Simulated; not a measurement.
# CH (doublet): one geometry, many settings at distance C1–H2 = 1.806 Å, part 2 of 2

Gaussian basis; the settings change from run to run. Earlier steps stand in the parts before.

## 5. CCSD(T) on UHF/STO-3G

in.yaml

```yaml
crystal:
  periodic: [false, false, false]
  atoms:
    - {symbol: C, position_ang: [0.000000, 0.000000, 0.000000]}
    - {symbol: H, position_ang: [0.000000, 0.000000, 1.806000]}
basis:
  gaussian: {orbitals: STO-3G}
magnetization: {spin_polarized: true, initial_magnetization: 1}
correlation: {method: ccsd_t, electrons: outside_noble_gas, diis_vectors: 4}
scf: {lower_state_search: off}
```

The run is started by

```
$ dft run in.yaml --threads 1 --pin off --events-out ev --progress --plain --max-ram 2393MiB
```

The program printed:

```text
Functional definition: HF
  name "HF"
  cite "Fock, Z. Phys. 61, 126 (1930) doi:10.1007/BF01340294"
  parent pbe
  exchange = exact_x
  correlation = 0
these checks for a lower state are left out or cut short: stability, starts, cluster_reference, orbital_swaps, neighbouring_geometries, increment
71 factors; integrals over basis functions are off by at most 2.3e-6 eV
mean field evaluation 1: about -1023.0565 eV, gradient 8.4e0 eV
mean field evaluation 2: about -1023.0676 eV, gradient 8.3e0 eV
mean field evaluation 4: about -1024.1958 eV, gradient 1.2e0 eV
mean field evaluation 8: about -1024.1295 eV, gradient 4.2e-3 eV
mean field evaluation 16: about -1025.3688 eV, gradient 4.3e-6 eV
mean field -1025.36883411 eV, -37.6816096337 hartree, gradient 4.3e-6 eV, S^2 1.413924; 0 other end points of the search recorded, 0 dependent functions left out
1 core orbitals not correlated: weight in the atoms' cores, before any rotation towards them, 1.000 or more for the frozen orbitals, at most 0.000 for the correlated occupied ones
reference -1025.36883411 eV, -37.6816096337 hartree; 3, 2 occupied and 2, 3 virtual orbitals, 71 factors
second order -0.38149036 eV of doubles, -0.00000000 eV of singles
cycle   1  -0.59505359 eV  change   -2.1e-1 eV  update   5.7e-2
cycle   2  -0.86757528 eV  change   -2.7e-1 eV  update   4.3e-2
cycle   3  -1.18183589 eV  change   -3.1e-1 eV  update   3.4e-2
cycle   4  -1.42722781 eV  change   -2.5e-1 eV  update   1.8e-2
cycle   5  -1.29998480 eV  change    1.3e-1 eV  update   1.0e-2
cycle   6  -1.41438954 eV  change   -1.1e-1 eV  update   1.1e-2
cycle   7  -1.45251479 eV  change   -3.8e-2 eV  update   6.2e-3
cycle   8  -1.46827548 eV  change   -1.6e-2 eV  update   4.0e-3
cycle   9  -1.46898461 eV  change   -7.1e-4 eV  update   1.3e-3
cycle  10  -1.46721696 eV  change    1.8e-3 eV  update   4.2e-4
cycle  11  -1.46606330 eV  change    1.2e-3 eV  update   2.1e-4
cycle  12  -1.46567118 eV  change    3.9e-4 eV  update   9.2e-5
cycle  13  -1.46580638 eV  change   -1.4e-4 eV  update   3.5e-5
cycle  14  -1.46606424 eV  change   -2.6e-4 eV  update   2.4e-5
cycle  15  -1.46609077 eV  change   -2.7e-5 eV  update   9.4e-6
cycle  16  -1.46613696 eV  change   -4.6e-5 eV  update   7.4e-6
cycle  17  -1.46616419 eV  change   -2.7e-5 eV  update   3.5e-6
cycle  18  -1.46616252 eV  change    1.7e-6 eV  update   1.5e-6
cycle  19  -1.46615178 eV  change    1.1e-5 eV  update   1.0e-6
cycle  20  -1.46615471 eV  change   -2.9e-6 eV  update   4.4e-7
perturbative correction -0.00028767 eV, -0.0000105717 hartree
Total energy: -1026.83527650 eV, -37.7355003973 hartree
Checks for a lower state left out: stability, starts, cluster_reference, orbital_swaps, neighbouring_geometries, increment
```

It took 0.15 s on 1 thread of Arm Neoverse V1, shared host.

From the report: ⟨S²⟩ of the determinant 1.414 (pure doublet: 0.75); correlation -1.4664 eV; T1 0.109; largest double amplitude 0.36. The determinant is far from a pure spin state, so its energy mixes those of several spin states (harmless only where they are near-degenerate, as at dissociation).

## 6. CASSCF(3,7)/def2-SVPD

in.yaml

```yaml
crystal:
  periodic: [false, false, false]
  atoms:
    - {symbol: C, position_ang: [0.000000, 0.000000, 0.000000]}
    - {symbol: H, position_ang: [0.000000, 0.000000, 1.806000]}
basis:
  gaussian: {orbitals: def2-SVPD}
magnetization: {spin_polarized: false, initial_magnetization: 1}
correlation: {active_space: {window: {electrons: 3, orbitals: 7}, states: [{multiplicity: 2, weights: [1, 0.5, 0.5]}]}}
output: {forces: true}
```

Launched as before.

The program printed:

```text
Functional definition: HF
  name "HF"
  cite "Fock, Z. Phys. 61, 126 (1930) doi:10.1007/BF01340294"
  parent pbe
  exchange = exact_x
  correlation = 0
461 factors; integrals over basis functions are off by at most 2.0e-7 eV
mean field evaluation 1: about -1036.8040 eV, gradient 1.0e1 eV
mean field evaluation 2: about -1036.8040 eV, gradient 1.0e1 eV
mean field evaluation 4: about -1037.6125 eV, gradient 1.2e0 eV
mean field evaluation 8: about -1037.6232 eV, gradient 1.6e-4 eV
mean field evaluation 16: about -1037.6232 eV, gradient 2.3e-5 eV
mean field -1037.62317285 eV, -38.1319482762 hartree, gradient 5.0e-7 eV, S^2 0.750000; 2 other end points of the search recorded, 0 dependent functions left out
reference -1037.62317285 eV, -38.1319482762 hartree; 4, 3 occupied and 24, 25 virtual orbitals, 461 factors
state -1039.18731284 eV, -38.1894293606 hartree
state -1039.18561631 eV, -38.1893670142 hartree
state -1037.55572745 eV, -38.1294697031 hartree
the calculation of the forces begins
Total energy: -1038.77899236 eV, -38.1744238596 hartree
Atom 0 at     0.000000     0.000000     0.000000 Å, force    -0.000000     0.000000     1.837647 eV/Å
Atom 1 at     0.000000     0.000000     1.806000 Å, force     0.000000    -0.000000    -1.837647 eV/Å
Dipole moment:    -0.000000     0.000000     0.059736 e Å
```

Wall time 0.7 s (1 thread of Arm Neoverse V1, shared host).

From the report: 147 determinants; active occupations (of the averaged states) 1.57, 0.75, 0.50, 0.17, 0.00, 0.00, 0.00.

## 7. CCSDT on ROHF/cc-pVTZ

in.yaml

```yaml
crystal:
  periodic: [false, false, false]
  atoms:
    - {symbol: C, position_ang: [0.000000, 0.000000, 0.000000]}
    - {symbol: H, position_ang: [0.000000, 0.000000, 1.806000]}
basis:
  gaussian: {orbitals: cc-pVTZ}
magnetization: {spin_polarized: false, initial_magnetization: 1}
correlation: {method: ccsdt, electrons: outside_noble_gas}
output: {forces: true}
```

The command is unchanged.

The program printed:

```text
Functional definition: HF
  name "HF"
  cite "Fock, Z. Phys. 61, 126 (1930) doi:10.1007/BF01340294"
  parent pbe
  exchange = exact_x
  correlation = 0
479 factors; integrals over basis functions are off by at most 2.1e-7 eV
mean field evaluation 1: about -1038.0726 eV, gradient 1.0e1 eV
mean field evaluation 2: about -1038.0730 eV, gradient 1.0e1 eV
mean field evaluation 4: about -1038.8943 eV, gradient 1.5e0 eV
mean field evaluation 8: about -1038.9074 eV, gradient 3.9e-4 eV
mean field evaluation 16: about -1037.8345 eV, gradient 9.9e0 eV
mean field evaluation 32: about -1036.1099 eV, gradient 2.4e-6 eV
mean field evaluation 64: about -1038.9074 eV, gradient 2.9e-3 eV
mean field evaluation 96: about -1036.1099 eV, gradient 3.7e-2 eV
mean field evaluation 128: about -1036.7596 eV, gradient 2.6e-2 eV
mean field evaluation 160: about -1036.0821 eV, gradient 1.1e0 eV
mean field evaluation 192: about -1036.7596 eV, gradient 1.7e-4 eV
mean field -1038.90739240 eV, -38.1791424739 hartree, gradient 1.7e-6 eV, S^2 0.750000; 6 other end points of the search recorded, 0 dependent functions left out
mean field evaluation 224: about -1038.2234 eV, gradient 8.7e0 eV
mean field evaluation 256: about -1039.0197 eV, gradient 1.9e-1 eV
mean field evaluation 288: about -1039.5742 eV, gradient 1.5e-1 eV
mean field evaluation 320: about -1039.2078 eV, gradient 3.9e-1 eV
mean field evaluation 352: about -1037.9531 eV, gradient 2.2e-4 eV
determinant -1038.90739240 eV, -38.1791424739 hartree, with singles and doubles -1043.08133508 eV, -38.3325320384 hartree
determinant -1036.75958899 eV, -38.1002121544 hartree, with singles and doubles -1040.26758230 eV, -38.2291285310 hartree
determinant -1036.10991796 eV, -38.0763371844 hartree, with singles and doubles -1039.70753262 eV, -38.2085470847 hartree
determinant -1038.80778805 eV, -38.1754820816 hartree, with singles and doubles -1043.08449480 eV, -38.3326481559 hartree
determinant -1038.80778805 eV, -38.1754820816 hartree, with singles and doubles -1042.97936849 eV, -38.3287848351 hartree
determinant -1038.90739240 eV, -38.1791424739 hartree, with singles and doubles -1042.98337578 eV, -38.3289321003 hartree
unrestricted determinant -1039.57863768 eV, -38.2038102831 hartree, S^2 1.3190
1 core orbitals not correlated: weight in the atoms' cores, before any rotation towards them, 1.000 or more for the frozen orbitals, at most 0.000 for the correlated occupied ones
reference -1038.90739240 eV, -38.1791424739 hartree; 3, 2 occupied and 40, 41 virtual orbitals, 479 factors
second order -3.04162703 eV of doubles, -0.08275500 eV of singles
cycle   1  -3.65586650 eV  change   -5.3e-1 eV  update   8.5e-2
cycle   2  -4.13567371 eV  change   -4.8e-1 eV  update   4.7e-2
cycle   3  -4.24799467 eV  change   -1.1e-1 eV  update   2.0e-2
cycle   4  -4.24535052 eV  change    2.6e-3 eV  update   9.1e-3
cycle   5  -4.26424441 eV  change   -1.9e-2 eV  update   5.3e-3
cycle   6  -4.25897100 eV  change    5.3e-3 eV  update   3.7e-3
cycle   7  -4.26003020 eV  change   -1.1e-3 eV  update   2.2e-3
cycle   8  -4.26502137 eV  change   -5.0e-3 eV  update   1.4e-3
cycle   9  -4.26350311 eV  change    1.5e-3 eV  update   9.6e-4
cycle  10  -4.26452318 eV  change   -1.0e-3 eV  update   4.2e-4
cycle  11  -4.26452417 eV  change   -9.9e-7 eV  update   1.7e-4
cycle  12  -4.26458328 eV  change   -5.9e-5 eV  update   6.7e-5
cycle  13  -4.26453825 eV  change    4.5e-5 eV  update   3.0e-5
cycle  14  -4.26450546 eV  change    3.3e-5 eV  update   9.9e-6
cycle  15  -4.26451328 eV  change   -7.8e-6 eV  update   4.3e-6
cycle  16  -4.26451557 eV  change   -2.3e-6 eV  update   2.1e-6
cycle  17  -4.26451631 eV  change   -7.4e-7 eV  update   8.5e-7
cycle  18  -4.26451597 eV  change    3.5e-7 eV  update   4.1e-7
cycle  19  -4.26451542 eV  change    5.4e-7 eV  update   2.6e-7
cycle  20  -4.26451541 eV  change    1.4e-8 eV  update   1.4e-7
the calculation of the forces begins
Total energy: -1043.17190780 eV, -38.3358605245 hartree
Atom 0 at     0.000000     0.000000     0.000000 Å, force    -0.000000     0.000000     3.011277 eV/Å
Atom 1 at     0.000000     0.000000     1.806000 Å, force     0.000000     0.000000    -3.011277 eV/Å
Dipole moment:     0.000000    -0.000000     0.008057 e Å
```

It took 33 s on 1 thread of Arm Neoverse V1, shared host; peak memory 0.4 GiB.

From the report: correlation -4.2645 eV; T1 0.035; largest double amplitude 0.22.

## 8. All runs side by side

Where basis and cores are those of an earlier FCI/cc-pVTZ run (-1043.1779 eV), and the state is the same kind, the miss against it is given. † marks a result that the program doubts.

| level | correlated | functions | energy (eV) | from FCI (meV) | time |
| --- | --- | --- | --- | --- | --- |
| MRCISD+Q(relaxed)(1,6)/def2-SVP (mean of several states) † | all | 19 | -1040.3437 |  | 1.4 s |
| CASCI(3,3)/def2-SVP (excited root 1 of an average, beside a point charge) |  | 19 | -1036.8565 |  | 0.16 s |
| CCSD on ROHF/def2-SVP | valence | 19 | -1041.1100 |  | 0.52 s |
| CCSD(T) on UHF/STO-3G | outside noble gas | 6 | -1026.8353 |  | 0.15 s |
| CASSCF(3,7)/def2-SVPD (mean of several states) |  | 28 | -1038.7790 |  | 0.7 s |
| CCSDT on ROHF/cc-pVTZ | outside noble gas | 44 | -1043.1719 | 6.0 | 33 s |

## 9. Outcome

The summary covers parts 1 to 2.

```
quantity                          value
    runs                              6
quickest  CCSD(T) on UHF/STO-3G, 0.15 s
 slowest    CCSDT on ROHF/cc-pVTZ, 33 s
```

Total energies in different bases, with other cores or another treatment of relativity can't be set against each other. CCSDT on ROHF/cc-pVTZ took 220 times as long as CCSD(T) on UHF/STO-3G; the jobs differ in more than the method.
